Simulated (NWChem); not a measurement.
# UPBE-D3(BJ)/def2-TZVPD run of PN (phosphorus nitride)

What is the energy change on altering one bond length of PN (phosphorus nitride) at UPBE-D3(BJ)/def2-TZVPD? 

The calculation is run with NWChem 7.3.0.

3 further runs of the same task are left out: 1 that didn't finish, 2 set aside as unsound or not needed.

**Experimental background.**

From NIST CCCBDB, for the gas: dipole moment 2.75 D.

The results are compared with them further down.

### Step 1. Starting point

PN: 2 atoms, total charge 0, spin state singlet. As SMILES, `N#P`. Geometry: the measured bond length.

Bond lengths: N1–P2 1.491 Å.

### Step 2. Energy and forces at UPBE-D3(BJ)/def2-TZVPD

struct.nw reads:

```
start struct
memory total 2200 mb

geometry units angstroms noautoz
 N      0.000000     0.000000     0.000000
 P      0.000000     0.000000     1.490866
end

basis spherical
 N library def2-TZVPD
 P library def2-TZVPD
end

dft
 xc xpbe96 cpbe96
 odft
 disp vdw 4
 grid fine
 mulliken
end

task dft gradient
```

Started as:

```
$ nwchem struct.nw > struct.out
```

Output:

```text
[...]
 Group name             C4v
[...]
          Wavefunction type:  spin polarized.
          No. of atoms     :     2
          No. of electrons :    22
[...]
          Charge           :     0
          Spin multiplicity:     1
[...]
          AO basis - number of functions:    80
[...]
              XC Information
              --------------
          PerdewBurkeErnzerhof Exchange Functional  1.000
            Perdew 1991 LDA Correlation Functional  1.000 local
           PerdewBurkeErnz. Correlation Functional  1.000 non-local
[...]
 d= 0,ls=0.0,diis     1   -395.7943269968 -4.33D+02  1.07D-02  2.43D-01     1.0
[...]
 d= 0,ls=0.0,diis    10   -395.8849532786 -2.79D-08  2.23D-07  7.87D-10     6.5
[...]
         Total DFT energy =     -395.884953278597
      One electron energy =     -620.088840622377
           Coulomb energy =      216.765927020865
    Exchange-Corr. energy =      -29.830560621979
 Nuclear repulsion energy =       37.269352943167
    Dispersion correction =       -0.000831998273
[...]
      Total Density - Mulliken Population Analysis
     ---------------------------------------------
    Atom       Charge   Shell Charges
 -----------   ------   -------------------------------------------------------
    1 N    7     7.22   0.82  1.15  0.64  0.89  0.30  0.09  1.37  1.36  0.56  0.00  0.03  0.00  0.00
    2 P   15    14.78   2.01  0.52  1.44  1.15  0.68  0.04  4.17  1.66  0.75  1.60  0.59  0.08  0.07  0.01  0.02
[...]
      <S2> =      0.0000 (Exact =     0.0000)
[...]
  wavefunction    = open shell
[...]
                         DFT ENERGY GRADIENTS
    atom               coordinates                        gradient
                 x          y          z           x          y          z
   1 N       0.000000   0.000000  -1.920906    0.000000   0.000000   0.010501
   2 P       0.000000   0.000000   0.896423    0.000000   0.000000  -0.010501
[...]
```

Wall time 11 s (1 thread of Intel Xeon at 2.60GHz (Ice Lake), shared host); peak memory 0.12 GiB.

### Step 3. The distorted shape at the same level

np.nw reads:

```
start np
title "NP PBE"
memory total 2200 mb
charge 0
geometry units angstroms
zmatrix
  N
  P 1 r2
variables
  r2 1.511265
end
end
basis spherical
* library def2-TZVPD
end
dft
xc xpbe96 cpbe96
mult 1
odft
disp vdw 4
grid fine
mulliken
print medium
end
task dft gradient
```

Started as:

```
$ nwchem np.nw > np.out
```

Output:

```text
[...]
 Group name             C4v
[...]
          Wavefunction type:  spin polarized.
          No. of atoms     :     2
          No. of electrons :    22
[...]
          Charge           :     0
          Spin multiplicity:     1
[...]
          AO basis - number of functions:    80
[...]
              XC Information
              --------------
          PerdewBurkeErnzerhof Exchange Functional  1.000
            Perdew 1991 LDA Correlation Functional  1.000 local
           PerdewBurkeErnz. Correlation Functional  1.000 non-local
[...]
 d= 0,ls=0.0,diis     1   -395.7941905021 -4.33D+02  1.06D-02  2.42D-01     1.0
[...]
 d= 0,ls=0.0,diis    10   -395.8848663258 -2.73D-08  2.40D-07  8.53D-10     6.4
[...]
         Total DFT energy =     -395.884866325806
      One electron energy =     -619.069686388658
           Coulomb energy =      216.234480603066
    Exchange-Corr. energy =      -29.815121333339
 Nuclear repulsion energy =       36.766292572757
    Dispersion correction =       -0.000831779632
[...]
      Total Density - Mulliken Population Analysis
     ---------------------------------------------
    Atom       Charge   Shell Charges
 -----------   ------   -------------------------------------------------------
    1 N    7     7.22   0.82  1.15  0.64  0.89  0.30  0.08  1.36  1.37  0.57  0.00  0.03  0.00  0.00
    2 P   15    14.78   2.01  0.52  1.44  1.15  0.68  0.03  4.17  1.66  0.74  1.60  0.60  0.07  0.07  0.01  0.02
[...]
      <S2> =     -0.0000 (Exact =     0.0000)
[...]
  wavefunction    = open shell
[...]
                         DFT ENERGY GRADIENTS
    atom               coordinates                        gradient
                 x          y          z           x          y          z
   1 N       0.000000   0.000000  -1.947189    0.000000   0.000000  -0.014529
   2 P       0.000000   0.000000   0.908688    0.000000   0.000000   0.014529
[...]
```

Wall time 11 s (1 thread of Intel Xeon at 2.60GHz (Ice Lake), shared host); peak memory 0.12 GiB.

### Step 4. Outcome

Level: UPBE-D3(BJ)/def2-TZVPD.

```
                                                         quantity          value
                                        first shape: total energy  -395.88495 Eh
                                       first shape: dipole moment         2.70 D
                                         first shape: HOMO energy       -7.74 eV
                                         first shape: LUMO energy       -3.38 eV
                                       first shape: HOMO–LUMO gap        4.37 eV
                                   first shape: dispersion energy   -2.18 kJ/mol
                            first shape: largest force on an atom     0.540 eV/Å
                                    distorted shape: total energy  -395.88487 Eh
                                   distorted shape: dipole moment         2.69 D
                                     distorted shape: HOMO energy       -7.77 eV
                                     distorted shape: LUMO energy       -3.45 eV
                                   distorted shape: HOMO–LUMO gap        4.32 eV
                               distorted shape: dispersion energy   -2.18 kJ/mol
                        distorted shape: largest force on an atom     0.747 eV/Å
energy change with the N1–P2 bond stretched from 1.491 to 1.511 Å       0.002 eV
```

With the N1–P2 bond stretched from 1.491 to 1.511 Å the energy rises by 0.00 eV (0.2 kJ/mol). The first shape isn't relaxed at this level, so the change isn't measured from a minimum. The largest force (first shape) is 0.54 eV/Å: the shape isn't a stationary point for this species at this level. Experiment gives 2.75 D for the dipole moment (NIST CCCBDB), so the computed value is 0.05 D (1.8 %) too low.
